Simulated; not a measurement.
We consider rock-salt RbF, described by PBEsol-D3(BJ) (plane waves, PAW).

Numerical settings: plane-wave cutoff 520 eV, 10×10×10 k mesh, Fermi–Dirac smearing 0.01 eV, scalar-relativistic PAW data made under PBE.

Pressure at four volumes; x = ln(V/21.120 Å³). One pressure is withheld.

| V (Å³/atom) | x | P (GPa) |
|---|---|---|
| 19.853 | -0.0619 | ? |
| 20.275 | -0.0408 | 1.530 |
| 21.120 | 0.0000 | 0.021 |
| 22.387 | 0.0583 | -1.650 |

Problem. Pass a parabola P(x) through the three rows shown, estimate the bulk modulus and its pressure derivative near zero pressure, and predict the withheld pressure.

Solution. Slopes between the rows: (0.021 − (1.530))/(0.0000 − (-0.0408)) = -36.99 and (-1.650 − (0.021))/(0.0583 − (0.0000)) = -28.66 GPa. Their difference over the span 0.0991 is c = 8.33/0.0991 = 84.1 GPa, so P(x) = 1.530 + (-36.99)(x − (-0.0408)) + 84.1 (x − (-0.0408))(x − (0.0000)). At the middle row B = −dP/dx = −[-36.99 + 84.1 × 0.0408] = 33.6 GPa, and B′ = dB/dP = 2c/B = 5.0. At x = -0.0619 the parabola gives 2.420 GPa; the run gives 2.436 GPa. The Birch–Murnaghan fit to the energies at all volumes has B0 = 33.2 GPa and B′ = 5.1.

Measured, for comparison: bulk modulus 30.1 GPa (4 K, zero-point motion not removed; as tabulated in Doll and Stoll (1998), arXiv:cond-mat/9801031). Computed (rounded) less measured: bulk modulus +10 %.
